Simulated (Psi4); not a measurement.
# N2 (nitrogen) at OMP2/def2-TZVPPD (density fitting for correlation)

Aim: the vertical ionisation energy of N2 (nitrogen) at OMP2/def2-TZVPPD (density fitting for correlation), from 2 runs. 

Program for the calculation: Psi4 1.11.

1 further run of the same task is left out (it didn't finish).

**Experimental background.**

NIST CCCBDB quotes, for the gas: vertical ionisation energy 15.58 eV.

How close the calculation comes is told below.

### Step 1. The structure to begin with

N2 has 2 atoms, charge 0, and is taken as a singlet. As SMILES, `N#N`. The coordinates come from a PBE0-D4/def2-TZVP relaxation.

Bond lengths: N1–N2 1.090 Å.

### Step 2. The energy at OMP2/def2-TZVPPD (density fitting for correlation)

Contents of n2.py:

```python
import psi4

psi4.set_memory('1600 MB')
psi4.set_num_threads(1)
psi4.set_output_file('output.dat', False)

molecule = psi4.geometry("""
0 1
N      0.465500    -0.150300     0.239800
N     -0.465500     0.150300    -0.239800
symmetry c1
no_reorient
no_com
""")

psi4.set_options({
    'puream': True,
    'e_convergence': 1e-09,
    'd_convergence': 1e-08,
    'scf_type': 'pk',
    'num_frozen_docc': 2,
})

e = psi4.energy("omp2/def2-TZVPPD")
print('E =', round(e, 9))
for k, v in sorted(psi4.core.scalar_variables().items()):
    print(f'{k:45s} {v:18.10f}')
```

Command:

```bash
$ python n2.py
```

output.dat:

```text
[...]
  Running in c1 symmetry.
[...]
  Nuclear repulsion =   23.798341769446314
[...]
  Multiplicity = 1
[...]
  Nalpha       = 7
  Nbeta        = 7
[...]
    Number of basis functions: 74
[...]
   @RHF iter   1:  -108.98348500415500   -8.87595e-01   1.54477e-03 ADIIS/DIIS
[...]
   @RHF iter   8:  -108.98987512004418   -3.43903e-12   2.90622e-09 DIIS
[...]
    Orbital Energies [Eh]
    ---------------------
    Doubly Occupied:
       1A    -15.681241     2A    -15.677533     3A     -1.477580
       4A     -0.776121     5A     -0.635148     6A     -0.617778
       7A     -0.617778
[...]
  @RHF Final Energy:  -108.98987512004418
   => Energetics <=
    Nuclear Repulsion Energy =             23.7983417694463135
    One-Electron Energy =                -194.6100730687838904
    Two-Electron Energy =                  61.8218561792933912
    Total Energy =                       -108.9898751200441751
[...]
 Multipole Moments:
 ------------------------------------------------------------------------------------
     Multipole            Electronic (a.u.)      Nuclear  (a.u.)        Total (a.u.)
 ------------------------------------------------------------------------------------
 L = 1.  Multiply by 2.5417464519 to convert [e a0] to [Debye]
 Dipole X            :         -0.0000000            0.0000000           -0.0000000
 Dipole Y            :          0.0000000            0.0000000            0.0000000
 Dipole Z            :         -0.0000000            0.0000000           -0.0000000
 Magnitude           :                                                    0.0000000
[...]
	Warning: cc_lambda option is changed to TRUE
	For this residual convergence, default PCG convergence is:     1.00e-07
[...]
	DF-MP2 Total Energy (a.u.)         :  -109.36122341865018
[...]
	DF-MP2 Total Energy (a.u.)         :  -109.36792493099537
[...]
	DF-OMP2 Total Energy (a.u.)        :  -109.36792493099165
[...]
```

Standard output:

```text
E = -109.367924931
CURRENT CORRELATION ENERGY                         -0.3780498109
CURRENT ENERGY                                   -109.3679249310
CURRENT REFERENCE ENERGY                         -108.9898751200
DD SOLVATION ENERGY                                 0.0000000000
HF KINETIC ENERGY                                 108.8039382751
HF POTENTIAL ENERGY                              -217.7938133951
HF TOTAL ENERGY                                  -108.9898751200
HF VIRIAL RATIO                                     2.0017089165
MP2 CORRELATION ENERGY                             -0.3713482986
MP2 DOUBLES ENERGY                                 -0.3713482986
MP2 SINGLES ENERGY                                  0.0000000000
MP2 TOTAL ENERGY                                 -109.3612234187
NUCLEAR REPULSION ENERGY                           23.7983417694
OMP2 CORRELATION ENERGY                            -0.3780498109
OMP2 REFERENCE CORRECTION ENERGY                    0.0071188615
OMP2 TOTAL ENERGY                                -109.3679249310
ONE-ELECTRON ENERGY                              -194.6100730688
PCM POLARIZATION ENERGY                             0.0000000000
PE ENERGY                                           0.0000000000
SCF ITERATION ENERGY                             -108.9898751200
SCF ITERATIONS                                      8.0000000000
SCF TOTAL ENERGY                                 -108.9898751200
SCS(N)-MP2 CORRELATION ENERGY                     108.9898751200
SCS(N)-MP2 TOTAL ENERGY                             0.0000000000
SCS(N)-OMP2 CORRELATION ENERGY                    108.9898751200
SCS(N)-OMP2 TOTAL ENERGY                            0.0000000000
SCS-MP2 CORRELATION ENERGY                        108.9898751200
SCS-MP2 TOTAL ENERGY                                0.0000000000
SCS-OMP2 CORRELATION ENERGY                       108.9898751200
SCS-OMP2 TOTAL ENERGY                               0.0000000000
SOS-MP2 CORRELATION ENERGY                        108.9898751200
SOS-MP2 TOTAL ENERGY                                0.0000000000
SOS-OMP2 CORRELATION ENERGY                       108.9898751200
SOS-OMP2 TOTAL ENERGY                               0.0000000000
TWO-ELECTRON ENERGY                                61.8218561793
```

Run time: 3.3 s. Hardware: 1 thread of AMD EPYC 9R45 (Zen 5), shared host; peak memory 0.25 GiB.

### Step 3. The doublet cation

Contents of input.json:

```json
{
 "schema_name": "qcschema_input",
 "schema_version": 1,
 "molecule": {
  "schema_name": "qcschema_molecule",
  "schema_version": 2,
  "symbols": ["N", "N"],
  "geometry": [0.87966751, -0.28402584, 0.45315632, -0.87966751, 0.28402584, -0.45315632],
  "molecular_charge": 1,
  "molecular_multiplicity": 2,
  "fix_symmetry": "c1"
 },
 "driver": "energy",
 "model": {
  "method": "omp2",
  "basis": "def2-TZVPPD"
 },
 "keywords": {
  "reference": "uhf",
  "puream": true,
  "e_convergence": 1e-09,
  "d_convergence": 1e-08,
  "scf_type": "pk",
  "num_frozen_docc": 2,
  "maxiter": 200
 }
}
```

Command:

```bash
$ psi4 --qcschema input.json -n 1 --memory 1600MB
```

stdout:

```text
[...]
  Running in c1 symmetry.
[...]
  Nuclear repulsion =   23.798341825492368
[...]
  Multiplicity = 2
[...]
  Nalpha       = 7
  Nbeta        = 6
[...]
    Number of basis functions: 74
[...]
   @UHF iter   1:  -108.35562139892197   -2.59731e-01   3.93797e-03 DIIS/ADIIS
[...]
   @UHF iter  10:  -108.41395098809495   -4.26326e-13   1.70539e-09 DIIS
[...]
   @S^2 Observed:                7.668017964E-01
[...]
    Orbital Energies [Eh]
    ---------------------
    Alpha Occupied:
       1A    -16.184762     2A    -16.180839     3A     -1.941209
       4A     -1.268774     5A     -1.147656     6A     -1.046209
       7A     -1.046209
    Alpha Virtual:
       8A     -0.243889     9A     -0.243889    10A     -0.097209
      11A     -0.050801    12A      0.068581    13A      0.107895
      14A      0.107895    15A      0.110243    16A      0.110243
      17A      0.149814    18A      0.149814    19A      0.190910
      20A      0.281744    21A      0.281744    22A      0.295930
      23A      0.295930    24A      0.330561    25A      0.345582
[...]
  @UHF Final Energy:  -108.41395098809495
   => Energetics <=
    Nuclear Repulsion Energy =             23.7983418254923684
    One-Electron Energy =                -188.3175763573679831
    Two-Electron Energy =                  56.1052835437806579
    Total Energy =                       -108.4139509880949532
  UHF NO Occupations:
  HONO-2 :    5  A 1.9994842
  HONO-1 :    6  A 1.9924460
[...]
 Multipole Moments:
 ------------------------------------------------------------------------------------
     Multipole            Electronic (a.u.)      Nuclear  (a.u.)        Total (a.u.)
 ------------------------------------------------------------------------------------
 L = 1.  Multiply by 2.5417464519 to convert [e a0] to [Debye]
 Dipole X            :         -0.0000000            0.0000000           -0.0000000
 Dipole Y            :          0.0000000            0.0000000            0.0000000
 Dipole Z            :          0.0000000            0.0000000            0.0000000
 Magnitude           :                                                    0.0000000
[...]
	Warning: cc_lambda option is changed to TRUE
	For this residual convergence, default PCG convergence is:     1.00e-07
[...]
	DF-SCS-MP2 Total Energy (a.u.)     :  -108.78619666344943
	DF-SOS-MP2 Total Energy (a.u.)     :  -108.78080166063822
[...]
	DF-SCS-OMP2 Total Energy (a.u.)    :  -108.80103718528927
	DF-SOS-OMP2 Total Energy (a.u.)    :  -108.76408751600304
	DF-SCS(N)-OMP2 Total Energy (a.u.) :  -108.59039681991295
[...]
	DF-OMP2 Total Energy (a.u.)        :  -108.81347236554525
[...]
```

The result, in JSON:

```text
{
 "driver": "energy",
 "model": {
  "method": "omp2",
  "basis": "def2-TZVPPD"
 },
 "success": true,
 "return_result": -108.81347236554525,
 "properties": {
  "calcinfo_nbasis": 74,
  "calcinfo_nmo": 74,
  "calcinfo_nalpha": 7,
  "calcinfo_nbeta": 6,
  "calcinfo_natom": 2,
  "nuclear_repulsion_energy": 23.79834182549237,
  "return_energy": -108.81347236554525,
  "scf_one_electron_energy": -188.31757635736798,
  "scf_two_electron_energy": 56.10528354378066,
  "scf_dipole_moment": [-1.7720443862279112e-10, 3.677103188908673e-15, 9.245666288586267e-15],
  "scf_total_energy": -108.41395098809495,
  "scf_iterations": 10,
  "mp2_same_spin_correlation_energy": -0.10084285594362401,
  "mp2_opposite_spin_correlation_energy": -0.2821928250332818,
  "mp2_singles_energy": 0.0,
  "mp2_doubles_energy": -0.3830356809769058,
  "mp2_correlation_energy": -0.3830356809769029,
  "mp2_total_energy": -108.79698666907186
 }
}
```

It took 7.8 s on 1 thread of AMD EPYC 9R45 (Zen 5), shared host; peak memory 0.25 GiB.

### Step 4. Results

Level: OMP2/def2-TZVPPD (density fitting for correlation), 2 core orbitals frozen.

| quantity | value |
| --- | --- |
| singlet N2: total energy | -109.36792 Eh |
| singlet N2: HOMO energy (Hartree–Fock orbitals) | -16.81 eV |
| singlet N2: LUMO energy (Hartree–Fock orbitals) | 3.43 eV |
| singlet N2: HOMO–LUMO gap (Hartree–Fock orbitals) | 20.24 eV |
| singlet N2: correlation energy (2 core orbitals frozen) | -378.0 mEh |
| doublet cation: total energy | -108.81347 Eh |
| doublet cation: HOMO energy (Hartree–Fock orbitals) (highest over α and β) | -28.04 eV |
| doublet cation: LUMO energy (Hartree–Fock orbitals) (lowest over α and β) | -14.21 eV |
| doublet cation: correlation energy (2 core orbitals frozen) | -399.5 mEh |
| doublet cation: ⟨S²⟩ of the reference determinant | 0.767 |
| vertical ionisation energy (to the doublet cation) | 15.087 eV |

Removing an electron at fixed nuclei costs 15.09 eV (348 kcal/mol). The measured vertical value is 15.58 eV (NIST CCCBDB): this level is 0.49 eV (3 %) too low.
